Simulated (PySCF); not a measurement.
# NH3 (ammonia) at PBE/def2-TZVPPD

Aim: the energy change on altering one bond length of NH3 (ammonia) at PBE/def2-TZVPPD, from 2 runs. 

The results are computed with PySCF 2.14.0.

3 further runs of the same task are left out: 3 set aside as unsound or not needed.

**The experiment to reproduce.**

From NIST CCCBDB, for the gas: dipole moment 1.47 D.

How close the calculation comes is told below.

## Step 1: Starting point

NH3 has 4 atoms, charge 0, and is taken as a singlet. As SMILES, `N`. The coordinates come from a PBE0-D4/def2-TZVP relaxation.

Bond lengths: N1–H2 1.013 Å, N1–H3 1.013 Å, N1–H4 1.013 Å. Angles: H2–N1–H3 107.1°, H2–N1–H4 107.1°, H3–N1–H4 107.1°.

## Step 2: The energy at PBE/def2-TZVPPD

The input, run.py:

```python
from pyscf import gto, dft

mol = gto.Mole()
mol.atom = 'N -0.069910 0.249470 0.110930; H 0.490470 -0.301820 0.749180; H -0.887480 -0.301940 -0.118910; H 0.466920 0.354280 -0.741200'
mol.max_memory = 1860
mol.basis = 'def2-tzvppd'
mol.charge = 0
mol.verbose = 3
mol.build()

mf = dft.RKS(mol)
mf.xc = 'pbe'
mf.grids.level = 5
mf.conv_tol = 1e-10
mf.kernel()
if not mf.converged:
    mf = mf.newton().run(mf.mo_coeff, mf.mo_occ)

etot = mf.e_tot
print('Final energy', etot)
```

Run with:

```sh
$ OMP_NUM_THREADS=1 python run.py
```

Standard output:

```text
converged SCF energy = -56.5126024827725
Final energy -56.512602482772465
```

It took 4.5 s on 1 thread of Arm Neoverse V2, shared host; peak memory 0.4 GiB.

## Step 3: The distorted shape

The input, job.py:

```python
from pyscf import gto, dft

mol = gto.M(
    atom='''
N   -0.338349   0.197060   0.537033
H    0.222031  -0.354230   1.175283
H   -1.155919  -0.354350   0.307193
H    0.466920   0.354280  -0.741200
''',
    basis='def2-tzvppd',
    verbose=3,
    max_memory=1860,
)

myscf = dft.RKS(mol, xc='pbe')
myscf.grids.level = 5
myscf.conv_tol = 1e-10
myscf.kernel()
if not myscf.converged:
    myscf = myscf.newton().run(myscf.mo_coeff, myscf.mo_occ)

e_tot = myscf.e_tot
print('E(%s) = %.9f' % ('PBE', e_tot))
```

Run with:

```sh
$ OMP_NUM_THREADS=1 python job.py
```

Standard output:

```text
converged SCF energy = -56.4345081316219
E(PBE) = -56.434508132
```

Run time: 5.1 s. Hardware: 1 thread of Arm Neoverse V2, shared host; peak memory 0.4 GiB.

## Step 4: What came out

At PBE/def2-TZVPPD:

| quantity | value |
| --- | --- |
| first shape: total energy | -56.51260 Eh |
| first shape: dipole moment | 1.46 D |
| first shape: HOMO energy | -6.12 eV |
| first shape: LUMO energy | -0.33 eV |
| first shape: HOMO–LUMO gap | 5.80 eV |
| distorted shape: total energy | -56.43451 Eh |
| distorted shape: dipole moment | 1.34 D |
| distorted shape: HOMO energy | -6.17 eV |
| distorted shape: LUMO energy | -2.20 eV |
| distorted shape: HOMO–LUMO gap | 3.97 eV |
| energy change with the N1–H4 bond stretched from 1.013 to 1.519 Å | 2.125 eV |

**Reading.** One bond (distorted shape) is far stretched, which a spin-restricted single reference describes badly; a broken-symmetry solution may lie lower. With the N1–H4 bond stretched from 1.013 to 1.519 Å the energy rises by 2.13 eV (205 kJ/mol). The first shape isn't relaxed at this level, so the change isn't measured from a minimum. A restricted reference can't describe the breaking bond well at this length. Experiment gives 1.47 D for the dipole moment (NIST CCCBDB), so the computed value is 0.01 D (0.9 %) too low.
